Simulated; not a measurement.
System: spinel ZnGa₂O₄. Method: r²SCAN (plane waves, PAW).

Numerical settings: plane-wave cutoff 560 eV, 8×8×8 k mesh, Fermi–Dirac smearing 0.01 eV, scalar-relativistic PAW data made under PBE.

A third-order Birch–Murnaghan fit to the energies gives V0 = 10.314 Å³/atom, B0 = 198 GPa, B′ = 4.5.

```
V (Å³/atom)  P (GPa)
-----------  -------
9.901            [?]
10.107          4.18
10.314          0.00
10.520           [?]
10.726           [?]
```

Task: Estimate the withheld pressures from this fit; the answers are the runs' own values.

Result: 
- 9.901, P (GPa): 8.84
- 10.520, P (GPa): -3.74
- 10.726, P (GPa): -7.10

The formula P = (3/2) B0 (x^(7/3) − x^(5/3)) [1 + (3/4)(B′ − 4)(x^(2/3) − 1)] with x = V0/V meets the computed pressures within 0.04 GPa when these rounded values are put in.

Shape and atoms are relaxed at each volume.

Measured, for comparison: equilibrium volume per atom 10.34 Å³/atom (temperature not stated, not corrected to a static lattice; as tabulated in Errandonea et al. (2009), arXiv:1005.0264). Computed (rounded) less measured: equilibrium volume per atom -0.3 %.

Note: the bulk modulus comes from volumes at which shape and atoms were relaxed.

The computed numbers hold no vibrational or temperature effects.

It cost roughly 14 core-minutes of CPU time.
